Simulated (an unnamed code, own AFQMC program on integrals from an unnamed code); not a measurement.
# Si₂ (singlet): quantum Monte Carlo beside coupled cluster, cc-pVQZ

How near does AFQMC come to the top of the ladder for Si₂ (singlet)?

Method: cc-pVQZ, frozen cores; program: unnamed code, Gaussian basis, and an in-house AFQMC program on its integrals; all values are calculated.

The runs, in order: CCSD(T) on RHF; CCSDT(Q) on RHF; PBE (unrestricted); CCSD(T) on RHF; CCSD(T) on RHF; r2SCAN (unrestricted); PBE0 (unrestricted); B3LYP (unrestricted); wB97M-V (unrestricted); B2PLYP (unrestricted); Phaseless AFQMC, CISD trial on RHF; Phaseless AFQMC, single-determinant trial on RHF; UHF; CCSD(T) on UHF; CCSDT(Q) on UHF; Phaseless AFQMC, CISD trial on UHF; Phaseless AFQMC, single-determinant trial on UHF; Free-projection AFQMC, CISD trial on UHF.

1 further run of the same task is left out (it didn't finish).

**1. What is computed**

The geometry is a PBE0/def2-TZVP stationary point (not a proven minimum).

2 atoms, charge 0, spin multiplicity 1.

Atoms are counted from 1 here; the program's logs count them from 0.

Bond lengths: Si1–Si2 2.286 Å.

**2. CCSD(T) on RHF**

Contents of in.yaml:

```yaml
crystal:
  periodic: [false, false, false]
  atoms:
    - {symbol: Si, position_ang: [0.000000, 0.000000, 0.000000]}
    - {symbol: Si, position_ang: [0.000000, 0.000000, 2.286080]}
basis:
  gaussian: {orbitals: cc-pVQZ}
magnetization: {spin_polarized: false}
correlation: {method: ccsd_t, electrons: outside_noble_gas, hamiltonian_folder: ham}
```

Run with:

```console
> dft run in.yaml --threads 1 --pin off --events-out ev --progress --plain --max-ram 16896MiB --backend cuda --devices 0, --max-vram 18GiB
```

What it wrote, cut to the lines that bear on the results:

```text
Functional definition: HF
  name "HF"
  cite "Fock, Z. Phys. 61, 126 (1930) doi:10.1007/BF01340294"
  parent pbe
[...]
719 factors; integrals over basis functions are off by at most 7.3e-4 eV
[...]
mean field -15721.08048775 eV, -577.7390517937 hartree, gradient 4.8e-6 eV, S^2 0.000000; 9 other end points of the search recorded, 0 dependent functions left out; unrestricted orbitals would lower it
determinant -15721.08048775 eV, -577.7390517937 hartree, with singles and doubles -15727.20272569 eV, -577.9640398882 hartree
determinant -15719.45802849 eV, -577.6794275157 hartree, with singles and doubles -15726.49249970 eV, -577.9379395647 hartree
10 core orbitals not correlated: weight in the atoms' cores, before any rotation towards them, 1.000 or more for the frozen orbitals, at most 0.000 for the correlated occupied ones
reference -15721.08048775 eV, -577.7390517937 hartree; 4, 4 occupied and 104, 104 virtual orbitals, 719 factors
second order -5.06609058 eV of doubles, -0.00000000 eV of singles
cycle   1  -5.90165939 eV  change   -2.3e-1 eV  update   3.0e-2
[...]
cycle  11  -5.93009578 eV  change    2.0e-6 eV  update   7.9e-6
perturbative correction -0.39064091 eV, -0.0143557887 hartree
Total energy: -15727.40122444 eV, -577.9713345829 hartree
```

Run time: 5.5 s. Hardware: 1 × NVIDIA H100 80GB HBM3 with 1 thread of AMD EPYC 7R13 (Zen 3), shared host; peak host memory 0.84 GiB.

From the report: correlation -6.3207 eV; T1 0.020; largest double amplitude 0.14.

This run also writes the integrals to the folder ham.

**3. CCSDT(Q) on RHF**

in.yaml: that of step 2 with these lines changed.

```diff
@@ -8,2 +8,2 @@
 magnetization: {spin_polarized: false}
-correlation: {method: ccsd_t, electrons: outside_noble_gas, hamiltonian_folder: ham}
+correlation: {method: ccsdt_q, electrons: outside_noble_gas}
```

Same command.

What it wrote, cut to the lines that bear on the results:

```text
Functional definition: HF
  name "HF"
  cite "Fock, Z. Phys. 61, 126 (1930) doi:10.1007/BF01340294"
  parent pbe
[...]
1347 factors; integrals over basis functions are off by at most 1.7e-7 eV
[...]
mean field -15721.08048797 eV, -577.7390518018 hartree, gradient 1.9e-6 eV, S^2 0.000000; 9 other end points of the search recorded, 0 dependent functions left out; unrestricted orbitals would lower it
determinant -15721.08048797 eV, -577.7390518018 hartree, with singles and doubles -15727.20274836 eV, -577.9640407212 hartree
determinant -15719.45802947 eV, -577.6794275518 hartree, with singles and doubles -15726.49252200 eV, -577.9379403840 hartree
10 core orbitals not correlated: weight in the atoms' cores, before any rotation towards them, 1.000 or more for the frozen orbitals, at most 0.000 for the correlated occupied ones
reference -15721.08048797 eV, -577.7390518018 hartree; 4, 4 occupied and 104, 104 virtual orbitals, 1347 factors
second order -5.06611700 eV of doubles, -0.00000000 eV of singles
cycle   1  -5.55589939 eV  change   -4.9e-1 eV  update   1.1e-1
[...]
cycle  32  -6.38769980 eV  change   -5.8e-7 eV  update   6.5e-7
perturbative correction -0.07992973 eV, -0.0029373635 hartree
Total energy: -15727.54811750 eV, -577.9767328030 hartree
```

Wall time 11 s (1 × NVIDIA H100 80GB HBM3 with 1 thread of AMD EPYC 7R13 (Zen 3), shared host); peak host memory 0.89 GiB.

From the report: correlation -6.4676 eV; T1 0.021; largest double amplitude 0.37.

**4. PBE (unrestricted)**

Contents of in.yaml:

```yaml
crystal:
  periodic: [false, false, false]
  atoms:
    - {symbol: Si, position_ang: [0.000000, 0.000000, 0.000000]}
    - {symbol: Si, position_ang: [0.000000, 0.000000, 2.286080]}
basis:
  gaussian: {orbitals: cc-pVQZ}
magnetization: {spin_polarized: true, initial_magnetization: 0}
hamiltonian: {xc: {name: PBE}}
output: {orbitals: {seedname: orbitals}}
```

Run with:

```console
> dft run in.yaml --threads 1 --pin off --events-out ev --progress --plain --max-ram 5632MiB --backend cpu
```

What it wrote, cut to the lines that bear on the results:

```text
Functional definition: PBE
  name "PBE"
  cite "Perdew, Burke & Ernzerhof, Phys. Rev. Lett. 77, 3865 (1996) doi:10.1103/PhysRevLett.77.3865"
  parent pbe
[...]
604 factors; their error is unknown
[...]
mean field -15744.00125639 eV, -578.5813745051 hartree, gradient 3.8e-7 eV, S^2 1.009474; 16 other end points of the search recorded, 0 dependent functions left out
reference -15744.00128583 eV, -578.5813755868 hartree; 14, 14 occupied and 104, 104 virtual orbitals, 604 factors
Total energy: -15744.00128583 eV, -578.5813755868 hartree
```

Wall time 20 s (1 thread of AMD EPYC 7R13 (Zen 3), shared host); peak memory 0.72 GiB.

From the report: ⟨S²⟩ of the determinant 1.009 (pure singlet: 0.00). The determinant is far from a pure spin state, so its energy mixes those of several spin states (harmless only where they are near-degenerate, as at dissociation).

**5. CCSD(T) on RHF**

Contents of in.yaml:

```yaml
crystal:
  periodic: [false, false, false]
  atoms:
    - {symbol: Si, position_ang: [0.000000, 0.000000, 0.000000]}
    - {symbol: Si, position_ang: [0.000000, 0.000000, 2.286080]}
basis:
  gaussian: {orbitals: def2-TZVPP}
magnetization: {spin_polarized: false}
correlation: {method: ccsd_t, electrons: outside_noble_gas}
```

Run with:

```console
> dft run in.yaml --threads 1 --pin off --events-out ev --progress --plain --max-ram 16896MiB --backend cuda --devices 0, --max-vram 18GiB
```

What it wrote, cut to the lines that bear on the results:

```text
Functional definition: HF
  name "HF"
  cite "Fock, Z. Phys. 61, 126 (1930) doi:10.1007/BF01340294"
  parent pbe
[...]
501 factors; integrals over basis functions are off by at most 9.3e-4 eV
[...]
mean field -15720.66044807 eV, -577.7236156202 hartree, gradient 2.3e-6 eV, S^2 0.000000; 9 other end points of the search recorded, 0 dependent functions left out; unrestricted orbitals would lower it
determinant -15720.66044807 eV, -577.7236156202 hartree, with singles and doubles -15726.45644475 eV, -577.9366145695 hartree
determinant -15719.05362975 eV, -577.6645661362 hartree, with singles and doubles -15725.79697868 eV, -577.9123796385 hartree
10 core orbitals not correlated: weight in the atoms' cores, before any rotation towards them, 1.000 or more for the frozen orbitals, at most 0.000 for the correlated occupied ones
reference -15720.66044807 eV, -577.7236156202 hartree; 4, 4 occupied and 70, 70 virtual orbitals, 501 factors
second order -4.73330242 eV of doubles, -0.00000000 eV of singles
cycle   1  -5.69009426 eV  change   -1.5e-1 eV  update   2.3e-2
[...]
cycle  11  -5.70889038 eV  change    3.1e-6 eV  update   7.9e-6
perturbative correction -0.35922989 eV, -0.0132014550 hartree
Total energy: -15726.72856834 eV, -577.9466149269 hartree
```

Wall time 6 s (1 × NVIDIA H100 80GB HBM3 with 1 thread of AMD EPYC 7R13 (Zen 3), shared host); peak host memory 0.82 GiB.

From the report: correlation -6.0681 eV; T1 0.020; largest double amplitude 0.15.

**6. CCSD(T) on RHF**

in.yaml: that of step 5 with these lines changed.

```diff
@@ -6,3 +6,3 @@
 basis:
-  gaussian: {orbitals: def2-TZVPP}
+  gaussian: {orbitals: "def2-QZVPP.json"}
 magnetization: {spin_polarized: false}
```

Launched as before.

What it wrote, cut to the lines that bear on the results:

```text
Functional definition: HF
  name "HF"
  cite "Fock, Z. Phys. 61, 126 (1930) doi:10.1007/BF01340294"
  parent pbe
[...]
829 factors; integrals over basis functions are off by at most 7.4e-4 eV
[...]
mean field -15721.11387649 eV, -577.7402788073 hartree, gradient 2.1e-6 eV, S^2 0.000000; 9 other end points of the search recorded, 0 dependent functions left out; unrestricted orbitals would lower it
determinant -15721.11387649 eV, -577.7402788073 hartree, with singles and doubles -15727.26637657 eV, -577.9663790148 hartree
determinant -15719.48429612 eV, -577.6803928331 hartree, with singles and doubles -15726.54794611 eV, -577.9399771826 hartree
10 core orbitals not correlated: weight in the atoms' cores, before any rotation towards them, 1.000 or more for the frozen orbitals, at most 0.000 for the correlated occupied ones
reference -15721.11387649 eV, -577.7402788073 hartree; 4, 4 occupied and 126, 126 virtual orbitals, 829 factors
second order -5.09748382 eV of doubles, -0.00000000 eV of singles
cycle   1  -5.92001526 eV  change   -2.4e-1 eV  update   3.1e-2
[...]
cycle  11  -5.95394248 eV  change    1.0e-6 eV  update   8.0e-6
perturbative correction -0.39383615 eV, -0.0144732117 hartree
Total energy: -15727.46165513 eV, -577.9735553697 hartree
```

It took 6 s on 1 × NVIDIA H100 80GB HBM3 with 1 thread of AMD EPYC 7R13 (Zen 3), shared host; peak host memory 0.87 GiB.

From the report: correlation -6.3478 eV; T1 0.020; largest double amplitude 0.14.

**7. r2SCAN (unrestricted)**

Contents of in.yaml:

```yaml
crystal:
  periodic: [false, false, false]
  atoms:
    - {symbol: Si, position_ang: [0.000000, 0.000000, 0.000000]}
    - {symbol: Si, position_ang: [0.000000, 0.000000, 2.286080]}
basis:
  gaussian: {orbitals: cc-pVQZ}
magnetization: {spin_polarized: true, initial_magnetization: 0}
hamiltonian: {xc: {name: r2SCAN}}
```

Run with:

```console
> dft run in.yaml --threads 1 --pin off --events-out ev --progress --plain --max-ram 5632MiB --backend cpu
```

What it wrote, cut to the lines that bear on the results:

```text
Functional definition: r2SCAN
  name "r2SCAN"
  cite "Furness, Kaplan, Ning, Perdew & Sun, J. Phys. Chem. Lett. 11, 8208 (2020) doi:10.1021/acs.jpclett.0c02405"
  cite "Furness, Kaplan, Ning, Perdew & Sun, J. Phys. Chem. Lett. 11, 9248 (2020) doi:10.1021/acs.jpclett.0c03077"
  parent r2scan
[...]
604 factors; their error is unknown
[...]
mean field -15750.42744065 eV, -578.8175324206 hartree, gradient 4.3e-6 eV, S^2 1.020203; 15 other end points of the search recorded, 0 dependent functions left out
reference -15750.42745485 eV, -578.8175329426 hartree; 14, 14 occupied and 104, 104 virtual orbitals, 604 factors
Total energy: -15750.42745485 eV, -578.8175329426 hartree
```

It took 46 s on 1 thread of AMD EPYC 7R13 (Zen 3), shared host; peak memory 0.72 GiB.

From the report: ⟨S²⟩ of the determinant 1.020 (pure singlet: 0.00). The determinant is far from a pure spin state, so its energy mixes those of several spin states (harmless only where they are near-degenerate, as at dissociation).

**8. PBE0 (unrestricted)**

in.yaml: that of step 7 with these lines changed.

```diff
@@ -8,2 +8,3 @@
 magnetization: {spin_polarized: true, initial_magnetization: 0}
-hamiltonian: {xc: {name: r2SCAN}}
+hamiltonian: {xc: {name: PBE0}}
+output: {orbitals: {seedname: orbitals}}
```

The command is unchanged.

What it wrote, cut to the lines that bear on the results:

```text
Functional definition: PBE0
  name "PBE0"
  cite "Adamo & Barone, J. Chem. Phys. 110, 6158 (1999) doi:10.1063/1.478522"
  cite "Perdew, Burke & Ernzerhof, Phys. Rev. Lett. 77, 3865 (1996) doi:10.1103/PhysRevLett.77.3865"
  parent pbe
[...]
648 factors; their error is unknown
[...]
mean field -15745.27539596 eV, -578.6281982705 hartree, gradient 9.2e-7 eV, S^2 1.011420; 11 other end points of the search recorded, 0 dependent functions left out
reference -15745.27541801 eV, -578.6281990808 hartree; 14, 14 occupied and 104, 104 virtual orbitals, 648 factors
Total energy: -15745.27541801 eV, -578.6281990808 hartree
```

Run time: 20 s. Hardware: 1 thread of AMD EPYC 7R13 (Zen 3), shared host; peak memory 1.6 GiB.

From the report: ⟨S²⟩ of the determinant 1.011 (pure singlet: 0.00). The determinant is far from a pure spin state, so its energy mixes those of several spin states (harmless only where they are near-degenerate, as at dissociation).

**9. B3LYP (unrestricted)**

in.yaml: that of step 8 with these lines changed.

```diff
@@ -8,3 +8,2 @@
 magnetization: {spin_polarized: true, initial_magnetization: 0}
-hamiltonian: {xc: {name: PBE0}}
-output: {orbitals: {seedname: orbitals}}
+hamiltonian: {xc: {name: B3LYP}}
```

The command is unchanged.

What it wrote, cut to the lines that bear on the results:

```text
Functional definition: B3LYP
  name "B3LYP"
  cite "Stephens, Devlin, Chabalowski & Frisch, J. Phys. Chem. 98, 11623 (1994) doi:10.1021/j100096a001"
  cite "Becke, Phys. Rev. A 38, 3098 (1988) doi:10.1103/PhysRevA.38.3098"
  cite "Lee, Yang & Parr, Phys. Rev. B 37, 785 (1988) doi:10.1103/PhysRevB.37.785"
  cite "Vosko, Wilk & Nusair, Can. J. Phys. 58, 1200 (1980) doi:10.1139/p80-159"
[...]
634 factors; their error is unknown
[...]
mean field -15752.98505051 eV, -578.9115228495 hartree, gradient 2.2e-6 eV, S^2 1.007546; 14 other end points of the search recorded, 0 dependent functions left out
reference -15752.98522709 eV, -578.9115293387 hartree; 14, 14 occupied and 104, 104 virtual orbitals, 634 factors
Total energy: -15752.98522709 eV, -578.9115293387 hartree
```

Run time: 23 s. Hardware: 1 thread of AMD EPYC 7R13 (Zen 3), shared host; peak memory 1.6 GiB.

From the report: ⟨S²⟩ of the determinant 1.008 (pure singlet: 0.00). The determinant is far from a pure spin state, so its energy mixes those of several spin states (harmless only where they are near-degenerate, as at dissociation).

**10. wB97M-V (unrestricted)**

in.yaml: that of step 9 with these lines changed.

```diff
@@ -8,2 +8,3 @@
 magnetization: {spin_polarized: true, initial_magnetization: 0}
-hamiltonian: {xc: {name: B3LYP}}
+hamiltonian: {xc: {name: wB97M-V}}
+output: {orbitals: {seedname: orbitals}}
```

Launched as before.

What it wrote, cut to the lines that bear on the results:

```text
Functional definition: wB97M-V
  name "wB97M-V"
  cite "Mardirossian & Head-Gordon, J. Chem. Phys. 144, 214110 (2016) doi:10.1063/1.4952647"
  cite "Becke, J. Chem. Phys. 107, 8554 (1997) doi:10.1063/1.475007"
  cite "Vydrov & Van Voorhis, J. Chem. Phys. 133, 244103 (2010) doi:10.1063/1.3521275"
  # Of w^i u^j: cxij and so on, Table III.
[...]
  gx(w, u) = 1 - cx + cx01*u + cx10*w
  gss(w, u) = css00 + css04*u^4 + css10*w + css20*w^2 + css43*w^4*u^3
  gos(w, u) = cos00 + cos10*w + (cos20 + cos21*u)*w^2 + (cos60 + cos61*u)*w^6
[...]
      + integral(e_c_pw_mod_opposite_spin*gos(b97_w_opposite, b97_u_opposite)) + vv10(b, c)
604 factors; their error is unknown
126 factors; integrals over basis functions are off by at most 7.1e-5 eV
[...]
mean field -15750.86550294 eV, -578.8336309130 hartree, gradient 1.1e-6 eV, S^2 1.002656; 9 other end points of the search recorded, 0 dependent functions left out
reference -15750.86553542 eV, -578.8336321064 hartree; 14, 14 occupied and 104, 104 virtual orbitals, 604 factors
Total energy: -15750.86553542 eV, -578.8336321064 hartree
```

It took 41 s on 1 thread of AMD EPYC 7R13 (Zen 3), shared host; peak memory 1.6 GiB.

From the report: ⟨S²⟩ of the determinant 1.003 (pure singlet: 0.00). The determinant is far from a pure spin state, so its energy mixes those of several spin states (harmless only where they are near-degenerate, as at dissociation).

**11. B2PLYP (unrestricted)**

in.yaml: that of step 10 with these lines changed.

```diff
@@ -8,3 +8,3 @@
 magnetization: {spin_polarized: true, initial_magnetization: 0}
-hamiltonian: {xc: {name: wB97M-V}}
-output: {orbitals: {seedname: orbitals}}
+hamiltonian: {xc: {name: B2PLYP}}
+correlation: {electrons: outside_noble_gas}
```

The command is unchanged.

What it wrote, cut to the lines that bear on the results:

```text
Functional definition: B2PLYP
  name "B2PLYP"
  cite "Grimme, J. Chem. Phys. 124, 034108 (2006) doi:10.1063/1.2148954"
  cite "Becke, Phys. Rev. A 38, 3098 (1988) doi:10.1103/PhysRevA.38.3098"
  cite "Lee, Yang & Parr, Phys. Rev. B 37, 785 (1988) doi:10.1103/PhysRevB.37.785"
[...]
719 factors; integrals over basis functions are off by at most 7.3e-4 eV
[...]
mean field -15743.83810490 eV, -578.5753787982 hartree, gradient 3.8e-7 eV, S^2 1.012344; 13 other end points of the search recorded, 0 dependent functions left out
10 core orbitals not correlated: weight in the atoms' cores, before any rotation towards them, 1.000 or more for the frozen orbitals, at most 0.000 for the correlated occupied ones
reference -15743.83821670 eV, -578.5753829069 hartree; 4, 4 occupied and 104, 104 virtual orbitals, 719 factors
second order -6.03798596 eV of doubles, -0.00000000 eV of singles
Total energy: -15745.46847291 eV, -578.6352937175 hartree
```

It took 28 s on 1 thread of AMD EPYC 7R13 (Zen 3), shared host; peak memory 1.6 GiB.

From the report: ⟨S²⟩ of the determinant 1.012 (pure singlet: 0.00). The determinant is far from a pure spin state, so its energy mixes those of several spin states (harmless only where they are near-degenerate, as at dissociation).

**12. Phaseless AFQMC, CISD trial on RHF**

It reads the integrals that the CCSD(T) run on this determinant wrote.

Run with:

```console
> afqmc ham --method phaseless --trial cisd --walkers 1000 --populations 20 --least-time 60 --time-step 0.005 --steps-per-block 50 --equilibration-blocks 28 --max-blocks 4000 --target-error 0.00017 --factor-cut 1e-05 --seed 7277 --release-times 0.24,0.51,0.99,1.62,2.4 --release-step 0.03 --release-every 3 --taylor-order 6
```

What it wrote:

```text
orbitals 108  electrons 4 4  factors 719 of 719
reference energy -577.73905179 Eh
CCSD correlation -0.21792693 Eh in 16 cycles, weight of the determinant in the CISD state 0.8157
energy of the start -577.956975 Eh
 block  time / (1/Eh)  mean weight  energy / Eh
     1     0.250  1.0001  -577.954128
     2     0.500  0.9999  -577.955295
     3     0.750  0.9999  -577.957652
     4     1.000  1.0001  -577.959455
     5     1.250  1.0008  -577.961227
     6     1.500  1.0000  -577.962569
     7     1.750  1.0001  -577.964046
     8     2.000  1.0004  -577.965173
     9     2.250  0.9997  -577.964976
    10     2.500  0.9997  -577.966658
    14     3.500  1.0001  -577.970110
    27     6.750  1.0000  -577.970983
    40    10.000  1.0000  -577.975650
    53    13.250  0.9999  -577.972639
    66    16.500  1.0001  -577.974496
    79    19.750  1.0002  -577.974283
    92    23.000  0.9991  -577.972149
   105    26.250  0.9998  -577.970548
   118    29.500  0.9996  -577.972059
   131    32.750  1.0004  -577.971561
   144    36.000  1.0006  -577.973969
   157    39.250  1.0007  -577.973072
   170    42.500  0.9997  -577.973333
   183    45.750  1.0003  -577.972304
   196    49.000  1.0008  -577.972705
   209    52.250  1.0006  -577.971232
   222    55.500  1.0007  -577.973291
   235    58.750  1.0003  -577.972592
   248    62.000  1.0004  -577.973473
   261    65.250  1.0002  -577.976966
   274    68.500  1.0004  -577.974005
   287    71.750  0.9997  -577.973661
   300    75.000  1.0006  -577.973251
   313    78.250  1.0003  -577.975407
   326    81.500  1.0001  -577.973440
   339    84.750  1.0000  -577.973826
   352    88.000  0.9999  -577.972700
   365    91.250  1.0003  -577.970930
   378    94.500  1.0000  -577.974971
   391    97.750  0.9999  -577.975931
   404   101.000  1.0002  -577.974399
   417   104.250  1.0006  -577.971472
   430   107.500  1.0003  -577.974472
   443   110.750  0.9996  -577.974045
   456   114.000  1.0006  -577.973354
   469   117.250  1.0001  -577.974372
   482   120.500  1.0001  -577.972950
   495   123.750  0.9993  -577.972826
   508   127.000  0.9995  -577.972418
   521   130.250  0.9987  -577.974136
error from the spread of 20 populations
released: time / (1/Eh)  energy / Eh  error  mean overlap
  0.24  -577.974081  0.000179  0.9991
  0.51  -577.974539  0.000204  0.9997
  0.99  -577.975309  0.000167  0.9979
  1.62  -577.976038  0.000192  0.9954
  2.40  -577.976118  0.000325  0.9984
energy -577.973230 +/- 0.000183 Eh
```

Energy -15727.4528 ± 0.0050 eV. Caveats: constraint bias not in the error.

(Continued in part 2 of 2.)
